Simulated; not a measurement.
Formation enthalpy of some layered crystals and two oxyanion salts (KHCO3, PbSeO4)

Method: PBEsol in the unnamed code (PAW). References are measured values at room or unstated temperature, uncorrected unless marked, so that the deviations hold thermal and zero-point effects besides the level's error.

Values in eV/atom.

| solid | reference | PBEsol | deviation (eV/atom) |
|---|---|---|---|
| tetradymite Bi2Se3 | -0.291 | -0.379 | -0.088 |
| 1T (CdI2-type) TiS2 | -1.41 | -1.356 | +0.054 |
| 1T (CdI2-type) PtS2 | -0.38 | -0.426 | -0.046 |
| 1T (CdI2-type) ZrS2 | -1.96 | -1.579 | +0.381 |
| 1T (CdI2-type) SnSe2 | -0.43 | -0.342 | +0.088 |
| 1T (CdI2-type) FeI2 | -0.361 | -0.046 | +0.315 |
| litharge PbO | -1.137 | -1.112 | +0.025 |
| tetradymite Bi2Te3 | -0.163 | -0.225 | -0.062 |
| KHCO3 (P2₁/c, No. 14) | -1.664 | -1.617 | +0.047 |
| 1T (CdI2-type) PbI2 | -0.606 | -0.612 | -0.006 |
| 1T (CdI2-type) SnS2 | -0.53 | -0.423 | +0.107 |
| PbSeO4 (P2₁/c, No. 14) | -1.052 | -0.986 | +0.066 |
| 2H WS2 | -0.896 | -0.911 | -0.015 |
| 1T (CdI2-type) MgI2 | -1.268 | -1.067 | +0.201 |

Over these 14 solids the mean deviation is +0.076 eV/atom, the mean absolute deviation 0.107 eV/atom (median 0.064 eV/atom), and the worst case 1T (CdI2-type) ZrS2 at +0.381 eV/atom; the value is too high in 9 of 14 cases.

Spin–orbit coupling is left out, also for the solids with elements from indium on (tetradymite Bi2Se3, 1T (CdI2-type) PtS2, 1T (CdI2-type) SnSe2, 1T (CdI2-type) FeI2, litharge PbO, tetradymite Bi2Te3, 1T (CdI2-type) PbI2, 1T (CdI2-type) SnS2, PbSeO4, 2H WS2 and 1 more); its size isn't shown.

Formation is from the elements' reference phases, gases as molecules.

Differences are worked out from the printed values.

The solid named is at each level's own relaxed cell; a reference phase can be a single point on another level's cell. Caveats: the cell comes from a level without a dispersion term, which matters for the spacing of layers, chains or molecules (tetradymite Bi2Se3, 1T (CdI2-type) TiS2, 1T (CdI2-type) PtS2, 1T (CdI2-type) ZrS2, 1T (CdI2-type) SnSe2, 1T (CdI2-type) FeI2 and 8 more); FeI2 was run ferromagnetic, though it orders antiferromagnetically at low temperature, and no other order was compared (PtS2 ended without moments); the relaxation could not lower the start's symmetry, so the cell can be a saddle point above a distorted one (KHCO3). The unnamed code's density-functional and Hartree–Fock values are scalar-relativistic unless marked +SOC, with PAW data made under PBE.

Not in this set, of the layered and molecular crystals with a reference value in our tables and a result at some level: 9 for no value at PBEsol (not run, a failed fit, an unstable or unbound cell, or a value held back for tests); 2 for a reference of another kind, counted apart; 1 for a doubt noted on the run at PBEsol; 1 for sources at odds; 1 for a run that ended without the magnetic order (PBEsol). These can be a level's best or worst cases. At least 3 more with a reference value are held back for tests. Solids without a released value at any level aren't counted. Sums of energies from LAMMPS, tight-binding programs and other DFT programs aren't taken.

References as tabulated in Wang et al. (2021), doi:10.1038/s41598-021-94550-5; Zhang et al. (2018), doi:10.1038/s41524-018-0065-z; the CRC Handbook; Friedrich et al. (2018), arXiv:1811.08952 and others.

The unnamed code is a program for electronic structure.
